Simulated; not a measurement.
We consider tetradymite Sb₂Te₃, described by LDA (plane waves, PAW).

Total energies, extrapolated to zero smearing (they compare only within this program, potentials and cutoff):

| system | energy (eV/atom) |
|---|---|
| tetradymite Sb₂Te₃, relaxed | -6630.7674 |
| rhombohedral A7 Sb | -6335.8207 |
| trigonal Te | -6827.1995 |

Problem. Work out the enthalpy of formation per atom.

Solution. ΔH_f ≈ ΔE = -6630.7674 − [2 × (-6335.8207) + 3 × (-6827.1995)]/5 = -0.119 eV/atom (0 K, no vibrations). The reference value is -0.117 ± 0.003 eV/atom (measured, 298 K, copied from a table, unchecked, not corrected to a static lattice; as tabulated in Wang et al. (2021), doi:10.1038/s41598-021-94550-5), a difference of -0.002 eV/atom.

Spin–orbit coupling, which matters for such heavy atoms, is left out.

The PAW data were made under PBE.

Note: the cell comes from a level without a dispersion term, which matters for the spacing of layers, chains or molecules.

The program is an electronic-structure code.
